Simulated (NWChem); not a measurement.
# OF2 (oxygen difluoride) at HF/3-21G

What is the vertical ionisation energy of OF2 (oxygen difluoride) at HF/3-21G? 

The calculation is run with NWChem 7.3.0.

2 further runs of the same task are left out: 2 set aside as unsound or not needed.

**Experimental background.**

NIST CCCBDB quotes, for the gas: dipole moment 0.3 D.

The runs below are set against these values where they give the same quantity.

## 1. The molecule

OF2 has 3 atoms, charge 0, and is taken as a singlet. As SMILES, `FOF`. Geometry: relaxed at PBE0-D4/def2-TZVP.

Bond lengths: F1–O2 1.381 Å, O2–F3 1.381 Å. Angles: F1–O2–F3 103.9°.

## 2. Energy and gradient at HF/3-21G

File m1.nw:

```
start m1
title "F2O gradient"
memory total 2200 mb
geometry units bohr noautosym nocenter noautoz
  F      1.80145702    -0.64243129     0.92269657
  O      0.00098266     1.06563546     0.11723861
  F     -1.80243967    -0.42322306    -1.03993518
end
basis spherical bse
  * library 3-21G
end
scf
  thresh 1e-08
  maxiter 80
  print medium
end
task scf gradient
```

Command:

```sh
$ nwchem m1.nw > m1.out
```

Output:

```text
[...]
  functions       =    27
[...]
  wavefunction    = RHF
[...]
         Total SCF energy =   -272.007253331984
      One-electron energy =   -528.095996085087
      Two-electron energy =    181.189416287466
 Nuclear repulsion energy =     74.899326465637
        Time for solution =      0.2s
[...]
                         RHF ENERGY GRADIENTS
    atom               coordinates                        gradient
                 x          y          z           x          y          z
   1 F       1.801457  -0.642431   0.922697   -0.031168   0.033590  -0.013503
   2 O       0.000983   1.065635   0.117239   -0.000049  -0.063378  -0.006968
   3 F      -1.802440  -0.423223  -1.039935    0.031217   0.029787   0.020471
[...]
```

Wall time 0.76 s (1 thread of Intel Xeon 6975P-C (Granite Rapids), shared host); peak memory 0.1 GiB.

## 3. The doublet cation: a single-point energy at UHF/3-21G

File run.py:

```python
from ase import Atoms
from ase.calculators.nwchem import NWChem

molecule = Atoms(['F', 'O', 'F'], positions=[
    [0.953290, -0.339960, 0.488270],
    [0.000520, 0.563910, 0.062040],
    [-0.953810, -0.223960, -0.550310],
])

calc = NWChem(
    label='f2o',
    theory='scf',
    memory='2200 mb',
    basis='3-21G',
    basispar='spherical bse',
    charge=1,
    scf={'nopen': '1', 'uhf': None, 'thresh': '1e-08', 'maxiter': '80'},
    task='energy',
)
molecule.calc = calc

print(f"energy = {molecule.get_potential_energy():.6f} eV")
```

Command:

```sh
$ export ASE_NWCHEM_COMMAND="nwchem PREFIX.nwi > PREFIX.nwo"
$ python run.py
```

Output:

```text
energy = -7388.954511 eV
```

The calculator wrote f2o.nwi:

```
title "f2o"

permanent_dir f2o

scratch_dir f2o

start f2o

geometry units angstrom nocenter noautosym noautoz
  F  9.5328999999999997e-01 -3.3995999999999998e-01 4.8826999999999998e-01
  O  5.1999999999999995e-04 5.6391000000000002e-01 6.2039999999999998e-02
  F  -9.5381000000000005e-01 -2.2395999999999999e-01 -5.5030999999999997e-01
end

charge 1

memory 2200 mb

basis spherical bse noprint
   * library 3-21G
end

scf
  nopen 1
  uhf
  thresh 1e-08
  maxiter 80
end

task scf energy
```

f2o.nwo, shortened:

```text
[...]
      One electron energy =   -516.934524179485
[... 1 line left out ...]
 Nuclear repulsion energy =     74.899331754170
[... 35 lines left out ...]
          Final beta eigenvalues
[... 190 lines left out ...]
                     UHF Final Beta Molecular Orbital Analysis
[...]
```

Wall time 1.6 s (1 thread of Intel Xeon 6975P-C (Granite Rapids), shared host); peak memory 0.1 GiB.

## 4. What came out

At HF/3-21G:

| quantity | value |
| --- | --- |
| singlet OF2: total energy | -272.00725 Eh |
| singlet OF2: dipole moment | 0.22 D |
| singlet OF2: HOMO energy | -15.28 eV |
| singlet OF2: LUMO energy | 4.54 eV |
| singlet OF2: HOMO–LUMO gap | 19.82 eV |
| singlet OF2: largest force on an atom | 3.279 eV/Å |
| doublet cation: total energy | -271.53907 Eh |
| doublet cation: HOMO energy (highest over α and β) | -28.46 eV |
| doublet cation: LUMO energy (lowest over α and β) | -9.83 eV |
| doublet cation: ⟨S²⟩ | 1.158 |
| vertical ionisation energy (to the doublet cation) | 12.740 eV |

In words: Removing an electron at fixed nuclei costs 12.74 eV (1229 kJ/mol). The largest force (singlet OF2) is 3.28 eV/Å: the shape isn't a stationary point for this species at this level. −ε(HOMO) before ionisation, 15.28 eV, is 2.54 eV above this ionisation energy. At HF/3-21G: The measured dipole moment is 0.30 D (NIST CCCBDB); the computed value is 0.08 D (25 %) too low. ⟨S²⟩ (doublet cation) is 1.16 where a pure doublet has 0.75: the reference is spin-contaminated. Mulliken charges (doublet cation) run from +0.18 on F1 to +0.64 on O2; they depend strongly on the basis.
